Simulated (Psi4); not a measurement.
**M06-L/def2-TZVPP run of O3 (ozone)**

Aim: the vertical singlet–triplet gap of O3 (ozone) at M06-L/def2-TZVPP, from 2 runs. 

Program for the calculation: Psi4 1.11.

4 further runs of the same task are left out: 3 that didn't finish, 1 set aside as unsound or not needed.

**The experiment to reproduce.**

NIST CCCBDB quotes, for the gas: dipole moment 0.53 D.

The results are compared with them further down.

## 1. Starting point

O3: 3 atoms, total charge 0, spin state singlet. SMILES: `O=[O+][O-]`. The coordinates come from a PBE0-D4/def2-TZVP relaxation.

Bond lengths: O1–O2 1.238 Å, O2–O3 1.238 Å. Angles: O1–O2–O3 118.4°.

## 2. A single-point energy at M06-L/def2-TZVPP

o3.dat reads:

```
memory 1600 mb

molecule geom {
  0 1
  O      0.848700    -0.535900     0.409500
  O     -0.228900    -0.317600    -0.159400
  O     -0.619800     0.853500    -0.250100
  symmetry c1
}

set {
  basis def2-TZVPP
  puream true
  e_convergence 1e-09
  d_convergence 1e-08
  scf_type pk
  dft_radial_points 99
  dft_spherical_points 590
}

result, w = energy("m06-l", return_wfn=True)
```

On the command line:

```sh
$ psi4 -i o3.dat -o o3.out -n 1
```

o3.out:

```text
[...]
  Running in c1 symmetry.
[...]
  Nuclear repulsion =   70.641648328371076
[...]
  Multiplicity = 1
[...]
  Nalpha       = 12
  Nbeta        = 12
[...]
    Number of basis functions: 93
[...]
   @RKS iter   1:  -225.36728863985110   -8.30253e-02   6.72378e-03 ADIIS/DIIS
[...]
   @RKS iter  11:  -225.48770720967869   -1.13687e-13   2.47840e-09 DIIS
[...]
    Orbital Energies [Eh]
    ---------------------
    Doubly Occupied:
       1A    -19.261554     2A    -19.075480     3A    -19.075478
       4A     -1.354060     5A     -1.079088     6A     -0.746058
       7A     -0.573059     8A     -0.560259     9A     -0.554052
      10A     -0.337929    11A     -0.301641    12A     -0.288131
[...]
  @RKS Final Energy:  -225.48770720967869
   => Energetics <=
    Nuclear Repulsion Energy =             70.6416483283710761
    One-Electron Energy =                -449.3134717291742390
    Two-Electron Energy =                 178.7424080418061862
    DFT Exchange-Correlation Energy =     -25.5582918506816874
    Empirical Dispersion Energy =           0.0000000000000000
    VV10 Nonlocal Energy =                  0.0000000000000000
    Total Energy =                       -225.4877072096786890
[...]
 Multipole Moments:
 ------------------------------------------------------------------------------------
     Multipole            Electronic (a.u.)      Nuclear  (a.u.)        Total (a.u.)
 ------------------------------------------------------------------------------------
 L = 1.  Multiply by 2.5417464519 to convert [e a0] to [Debye]
 Dipole X            :         -0.1759962            0.0000000           -0.1759962
 Dipole Y            :         -0.2023709            0.0000000           -0.2023709
 Dipole Z            :         -0.0000000            0.0000000           -0.0000000
 Magnitude           :                                                    0.2681952
[...]
```

It took 22 s on 1 thread of Intel Xeon Platinum 8259CL at 2.50GHz (Skylake/Cascade Lake), shared host; peak memory 0.85 GiB.

## 3. The triplet: energy and forces at UM06-L/def2-TZVPP

o3.in reads:

```
memory 1600 mb

molecule {
  0 3
  O      1.60381056    -1.01270423     0.77384285
  O     -0.43255831    -0.60017702    -0.30122234
  O     -1.17125225     1.61288125    -0.47262050
  units bohr
  symmetry c1
  no_reorient
  no_com
}

set basis def2-TZVPP
set reference uks
set puream true
set e_convergence 1e-09
set d_convergence 1e-08
set scf_type pk
set dft_radial_points 99
set dft_spherical_points 590
set maxiter 200

E, wfn = gradient('m06-l', return_wfn=True)
oeprop(wfn, 'DIPOLE', 'LOWDIN_CHARGES', 'MULLIKEN_CHARGES')
```

On the command line:

```sh
$ psi4 -i o3.in -o o3.out -n 1
```

o3.out, cut to the lines that bear on the results:

```text
[...]
  Running in c1 symmetry.
[...]
  Nuclear repulsion =   70.641648351295615
[...]
  Multiplicity = 3
[...]
  Nalpha       = 13
  Nbeta        = 11
[...]
    Number of basis functions: 93
[...]
   @UKS iter   1:  -225.36665073535630   -8.23874e-02   5.14280e-03 ADIIS/DIIS
[...]
   @UKS iter  15:  -225.43778585591002    8.52651e-14   3.68492e-09 DIIS
[...]
   @S^2 Observed:                2.010129237E+00
[...]
  @UKS Final Energy:  -225.43778585591002
   => Energetics <=
    Nuclear Repulsion Energy =             70.6416483512956148
    One-Electron Energy =                -449.4196817507790342
    Two-Electron Energy =                 178.9580928625845218
    DFT Exchange-Correlation Energy =     -25.6178453190111100
    Empirical Dispersion Energy =           0.0000000000000000
    VV10 Nonlocal Energy =                  0.0000000000000000
    Total Energy =                       -225.4377858559100218
[...]
  -Total Gradient:
     Atom            X                  Y                   Z
    ------   -----------------  -----------------  -----------------
       1       -0.064041366582     0.050843853800    -0.029797816991
       2        0.008347252436     0.011589378563     0.005813605865
       3        0.055688792721    -0.062440615733     0.023980505439
[...]
 Multipole Moments:
 ------------------------------------------------------------------------------------
     Multipole            Electronic (a.u.)      Nuclear  (a.u.)        Total (a.u.)
 ------------------------------------------------------------------------------------
 L = 1.  Multiply by 2.5417464519 to convert [e a0] to [Debye]
 Dipole X            :         -0.0979567            0.0000000           -0.0979567
 Dipole Y            :         -0.1359120            0.0000000           -0.1359120
 Dipole Z            :         -0.0682142            0.0000001           -0.0682141
 Magnitude           :                                                    0.1808888
[...]
  Mulliken Charges: (a.u.)
   Center  Symbol    Alpha    Beta     Spin     Total
       1     O     4.45383  3.70338  0.75045 -0.15720
       2     O     4.09235  3.59324  0.49910  0.31441
       3     O     4.45383  3.70338  0.75045 -0.15721
[...]
```

Wall time 47 s (1 thread of Intel Xeon Platinum 8259CL at 2.50GHz (Skylake/Cascade Lake), shared host); peak memory 0.84 GiB.

## 4. Outcome

Level: M06-L/def2-TZVPP.

| quantity | value |
| --- | --- |
| singlet: total energy | -225.48771 Eh |
| singlet: dipole moment | 0.68 D |
| singlet: HOMO energy | -7.84 eV |
| singlet: LUMO energy | -5.62 eV |
| singlet: HOMO–LUMO gap | 2.22 eV |
| triplet: total energy | -225.43779 Eh |
| triplet: dipole moment | 0.46 D |
| triplet: HOMO energy (highest over α and β) | -6.25 eV |
| triplet: ⟨S²⟩ | 2.010 |
| triplet: largest force on an atom | 4.476 eV/Å |
| vertical energy of the triplet above the singlet | 1.358 eV |

What this shows: At this shape the triplet lies 1.36 eV (31 kcal/mol) above the singlet. At M06-L/def2-TZVPP: The measured dipole moment is 0.53 D (NIST CCCBDB); the computed value is 0.15 D (29 %) too high. Mulliken charges (triplet) run from -0.16 on O3 to +0.31 on O2.
